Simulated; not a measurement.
We consider bcc Ba, described by PBEsol-D3(BJ) (plane waves, PAW).

Run with plane-wave cutoff 520 eV, 16×16×16 k mesh, Fermi–Dirac smearing 0.05 eV, scalar-relativistic PAW data made under PBE.

Energies at three volumes about the minimum:

```json
[
 {"V (Å³/atom)": "52.021", "E − E_lowest (meV/atom)": "0.57"},
 {"V (Å³/atom)": "53.083", "E − E_lowest (meV/atom)": "0.00"},
 {"V (Å³/atom)": "54.145", "E − E_lowest (meV/atom)": "0.72"}
]
```

Question: Fit a parabola by hand: where is the minimum, what lattice constant follows, and what is the bulk modulus?

Answer: Slopes: (0.00 − 0.57)/(53.083 − 52.021) = -0.537 and (0.72 − 0.00)/(54.145 − 53.083) = 0.678 meV/Å³. Curvature E″ = 2 × (0.678 − (-0.537))/(54.145 − 52.021) = 1.144 meV/Å⁶. From the middle of the first interval, the slope vanishes at V0 = 52.5520 − (-0.537)/1.144 = 53.021 Å³/atom. B = V0 E″ = 53.021 × 1.144 meV/Å³ × 0.1602 GPa per meV/Å³ = 9.72 GPa. With 2 atoms in the cube, a = (2 × 53.021)^(1/3) = 4.733 Å. The full Birch–Murnaghan fit to all volumes gives V0 = 53.009 Å³/atom and B0 = 9.7 GPa.

Measured, for comparison: bulk modulus 9.3 GPa (corrected for temperature and zero-point phonon effects, sources range from 9.3 to 10.6; as tabulated in Levämäki et al. (2014), arXiv:1402.3671); lattice constant a 4.995 Å (low-temperature or extrapolated to 0 K; zero-point anharmonic expansion removed, sources range from 4.995 to 5.004; as tabulated in Csonka et al. (2009), arXiv:0903.4037). Computed less measured: bulk modulus +4.3 % (inside the range of the sources held).
